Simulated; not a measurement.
Pd: computed property card

Pd:
```
CELL_PARAMETERS angstrom
      0.00000     1.97107     1.97107
      1.97107     0.00000     1.97107
      1.97107     1.97107     0.00000
ATOMIC_POSITIONS crystal
  Pd 0.00000 0.00000 0.00000
```

Space group Fm-3m (No. 225), fcc (Cu type); conventional cell a = b = c = 3.942 Å, α = β = γ = 90.00°.

Method: DFT-PBE with PAW potentials. Structure relaxed to zero pressure with the same functional. Other levels are named where they apply.

### Cell and energy

```yaml
volume_per_atom: 15.32 Å³
density: 11.54 g/cm³
```

### Electronic structure

```yaml
electronic_character: metallic (no gap)
Density of states at the Fermi level: 2.6 states/eV per atom (mean over ±0.08 eV)
```

### Mechanics

```yaml
Bulk modulus (Birch–Murnaghan fit): 168 GPa
Pressure derivative B′: 5.5
Elastic constants (relaxed ions, GPa): C11 = 204, C12 = 151, C44 = 73.4
mechanical_stability: stable (all eigenvalues of C positive)
hill_bulk_and_shear_moduli: 169 and 49.0 GPa
Young's modulus: 134 GPa
Poisson's ratio: 0.37
debye_temperature_from_the_elastic_constants: 278 K
```

Measured values beside these (the calculation is for a static lattice, so differences also hold thermal and zero-point effects unless the basis says static lattice):

```tsv
quantity	measured	PBE	basis and source
a (Å)	3.876	3.942	static lattice; 0 K; static lattice: zero-point anharmonic expansion removed; as given in Daniel Mejia-Rodriguez, S. B. Trickey, Physical review. B. (2018), arXiv:1807.09216
B₀ (GPa)	195	168	static lattice; 0 K; zero-point energy and finite temperature contributions removed; as given in Vázquez-Parga, Fernández-Martínez, Viñes, J. Chem. Theory Comput. (2023), doi:10.1021/acs.jctc.3c00612
C11 (GPa)	234	204	0 K or low temperature; 0 K; extrapolated to 0 K; zero-point effects included; as given in Cristiano Malica, Andrea Dal Corso, Journal of Physics Condensed Matter (2021), arXiv:2109.00459
C12 (GPa)	176	151	0 K or low temperature; 0 K; extrapolated to 0 K; zero-point effects included; as given in Cristiano Malica, Andrea Dal Corso, Journal of Physics Condensed Matter (2021), arXiv:2109.00459
C44 (GPa)	71.2	73.4	0 K or low temperature; 0 K; extrapolated to 0 K; zero-point effects included; as given in Cristiano Malica, Andrea Dal Corso, Journal of Physics Condensed Matter (2021), arXiv:2109.00459
```

The PBE relaxation kept the symmetry of its start. No spin polarisation was allowed. As this level gives no gap, shear constants depend on the k-mesh and smearing (Fermi–Dirac, 0.1 eV here). On the denser mesh and wider smearing of the elastic run this cell carries a stress of 0.4 GPa. Spin–orbit coupling is left out wherever it is not named.

Potentials: the later of the program's two PAW sets.
